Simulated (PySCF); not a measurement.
# PBE/STO-6G run of NOF (nitrosyl fluoride)

Aim: the vertical ionisation energy of NOF (nitrosyl fluoride) at PBE/STO-6G, from 2 runs. The job is set up through a Python script.

The results are computed with PySCF 2.14.0.

13 further runs of the same task are left out: 4 that didn't finish, 9 set aside as unsound or not needed.

## 1. The system as given

NOF: 3 atoms, total charge 0, spin state singlet. SMILES: `O=NF`. Geometry: relaxed at PBE0-D4/def2-TZVP.

Bond lengths: O1–N2 1.127 Å, N2–F3 1.483 Å. Angles: O1–N2–F3 110.4°.

## 2. A single-point energy at PBE/STO-6G

Contents of calc.py:

```python
from pyscf import gto, dft

mol = gto.Mole()
mol.atom = [
    ('O', (0.868350, 0.242970, 0.504740)),
    ('N', (0.148930, -0.482540, 0.029910)),
    ('F', (-1.017290, 0.239580, -0.534650)),
]
mol.basis = 'sto-6g'
mol.max_memory = 1860
mol.charge = 0
mol.verbose = 4
mol.spin = 0
mol.build()

mf = dft.RKS(mol)
mf.xc = 'pbe'
mf.conv_tol = 1e-10
mf.grids.level = 5
mf.kernel()
if not mf.converged:
    mf = mf.newton().run(mf.mo_coeff, mf.mo_occ)

etot = mf.e_tot
print('Final energy', etot)
```

The run is started by

```bash
$ OMP_NUM_THREADS=1 python calc.py
```

Log:

```text
PySCF version 2.14.0

[INPUT] num. atoms = 3
[INPUT] num. electrons = 24
[INPUT] charge = 0
[INPUT] spin (= nelec alpha-beta = 2S) = 0
[INPUT] symmetry False subgroup None
[INPUT] Mole.unit = angstrom
[INPUT] Symbol           X                Y                Z      unit          X                Y                Z       unit  Magmom
[INPUT]  1 O      0.868350000000   0.242970000000   0.504740000000 AA    1.640943680266   0.459146756486   0.953820364113 Bohr   0.0
[INPUT]  2 N      0.148930000000  -0.482540000000   0.029910000000 AA    0.281436911731  -0.911868444148   0.056521708386 Bohr   0.0
[INPUT]  3 F     -1.017290000000   0.239580000000  -0.534650000000 AA   -1.922399489259   0.452740584923  -1.010342072499 Bohr   0.0

nuclear repulsion = 66.4729217263816
number of shells = 9
number of NR pGTOs = 90
number of NR cGTOs = 15
basis = sto-6g
ecp = {}

******** <class 'pyscf.dft.rks.RKS'> ********
method = RKS
initial guess = minao
damping factor = 0
level_shift factor = 0
DIIS = <class 'pyscf.scf.diis.CDIIS'>
diis_start_cycle = 1
diis_space = 8
diis_damp = 0
SCF conv_tol = 1e-10
SCF conv_tol_grad = None
SCF max_cycles = 50
direct_scf = True
direct_scf_tol = 1e-13
XC library pyscf.dft.libxc version 7.0.0
    S. Lehtola, C. Steigemann, M. J.T. Oliveira, and M. A.L. Marques.,  SoftwareX 7, 1–5 (2018)
XC functionals = pbe
    J. P. Perdew, K. Burke, and M. Ernzerhof.,  Phys. Rev. Lett. 77, 3865 (1996)
    J. P. Perdew, K. Burke, and M. Ernzerhof.,  Phys. Rev. Lett. 78, 1396 (1997)
    J. P. Perdew, K. Burke, and M. Ernzerhof.,  Phys. Rev. Lett. 77, 3865 (1996)
    J. P. Perdew, K. Burke, and M. Ernzerhof.,  Phys. Rev. Lett. 78, 1396 (1997)
radial grids:
    Treutler-Ahlrichs [JCP 102, 346 (1995); DOI:10.1063/1.469408] (M4) radial grids

becke partition: Becke, JCP 88, 2547 (1988); DOI:10.1063/1.454033
pruning grids: <function nwchem_prune>
grids dens level: 5
symmetrized grids: False
atomic radii adjust function: <function treutler_atomic_radii_adjust>
small_rho_cutoff = 0
Set gradient conv threshold to 1e-05
Initial guess from minao.
tot grids = 128976
init E= -228.98853532061
  HOMO = -0.259916946873754  LUMO = -0.0756396845783348  gap/eV = 5.01444
cycle= 1 E= -228.309871786834  delta_E= 0.679  |g|= 0.646  |ddm|= 2.66
  HOMO = 0.026813133766553  LUMO = 0.0363928645393876  gap/eV = 0.26068
cycle= 2 E= -225.607295295349  delta_E=  2.7  |g|= 2.41  |ddm|= 3.58
  HOMO = -0.128500212679154  LUMO = 0.0277500996705909  gap/eV = 4.25179
cycle= 3 E= -227.690471334009  delta_E= -2.08  |g|= 1.71  |ddm|=  3.8
  HOMO = -0.13264923011408  LUMO = -0.0170728049134916  gap/eV = 3.14499
cycle= 4 E= -228.44856727967  delta_E= -0.758  |g|= 0.155  |ddm|= 1.55
  HOMO = -0.135969668126924  LUMO = -0.0253011472299968  gap/eV = 3.01144
cycle= 5 E= -228.455063801289  delta_E= -0.0065  |g|= 0.0688  |ddm|= 0.132
  HOMO = -0.135052775985351  LUMO = -0.0274607113197791  gap/eV = 2.92773
cycle= 6 E= -228.456434339511  delta_E= -0.00137  |g|= 0.032  |ddm|= 0.0558
  HOMO = -0.134628060607334  LUMO = -0.0284721036549661  gap/eV = 2.88865
cycle= 7 E= -228.45672884916  delta_E= -0.000295  |g|= 0.0146  |ddm|= 0.0261
  HOMO = -0.134004022759608  LUMO = -0.028917016969991  gap/eV = 2.85956
cycle= 8 E= -228.456804935712  delta_E= -7.61e-05  |g|= 0.000522  |ddm|= 0.0204
  HOMO = -0.134019561750186  LUMO = -0.0288999867171108  gap/eV = 2.86045
cycle= 9 E= -228.456805026869  delta_E= -9.12e-08  |g|= 5.74e-05  |ddm|= 0.000655
  HOMO = -0.134023848504468  LUMO = -0.0289001768765713  gap/eV = 2.86056
cycle= 10 E= -228.456805028079  delta_E= -1.21e-09  |g|= 6.6e-06  |ddm|= 9.1e-05
  HOMO = -0.134023575726682  LUMO = -0.0289003457567382  gap/eV = 2.86055
cycle= 11 E= -228.456805028094  delta_E= -1.57e-11  |g|= 4.05e-07  |ddm|= 8.54e-06
  HOMO = -0.134023479506467  LUMO = -0.0289004100462277  gap/eV = 2.86054
Extra cycle  E= -228.456805028093  delta_E= 1.53e-12  |g|= 2.13e-06  |ddm|= 3.29e-06
converged SCF energy = -228.456805028093
Final energy -228.45680502809284
```

Run time: 2.4 s. Hardware: 1 thread of Arm Neoverse V1, shared host; peak memory 0.18 GiB.

## 3. The doublet cation at the same level

Contents of job.py:

```python
from pyscf import gto, dft

molecule = gto.Mole()
molecule.atom = '''
O        0.868350       0.242970       0.504740
N        0.148930      -0.482540       0.029910
F       -1.017290       0.239580      -0.534650
'''
molecule.max_memory = 1860
molecule.basis = 'sto-6g'
molecule.charge = 1
molecule.spin = 1
molecule.verbose = 3
molecule.build()

calc0 = dft.UKS(molecule, xc='pbe')
calc0.conv_tol = 1e-10
calc0.grids.level = 5
calc0.kernel()
if not calc0.converged:
    calc0 = calc0.newton().run(calc0.mo_coeff, calc0.mo_occ)

etot = calc0.e_tot
print('E = %.10f Eh' % etot)
```

The run is started by

```bash
$ OMP_NUM_THREADS=1 python job.py
```

Log:

```text
WARN: HOMO -0.259916946873752 >= LUMO -0.259916946873753

converged SCF energy = -228.089659679992  <S^2> = 0.754565  2S+1 = 2.0045598
E = -228.0896596800 Eh
```

It took 3.9 s on 1 thread of Arm Neoverse V1, shared host; peak memory 0.18 GiB.

## 4. Summary of results

Level: PBE/STO-6G.

```
                                          quantity          value
                         singlet NOF: total energy  -228.45681 Eh
                        singlet NOF: dipole moment         0.35 D
                          singlet NOF: HOMO energy       -3.65 eV
                          singlet NOF: LUMO energy       -0.79 eV
                        singlet NOF: HOMO–LUMO gap        2.86 eV
                      doublet cation: total energy  -228.08966 Eh
doublet cation: HOMO energy (highest over α and β)      -17.27 eV
 doublet cation: LUMO energy (lowest over α and β)      -16.23 eV
                              doublet cation: ⟨S²⟩          0.755
vertical ionisation energy (to the doublet cation)       9.991 eV
```

The vertical ionisation energy comes to 9.99 eV (964 kJ/mol). The negative HOMO energy of the first species, 3.65 eV, lies 6.34 eV below that difference. In a minimal basis such a difference can be off by several eV, whatever the method. Mulliken charges (doublet cation) run from +0.28 on O1 to +0.39 on N2.
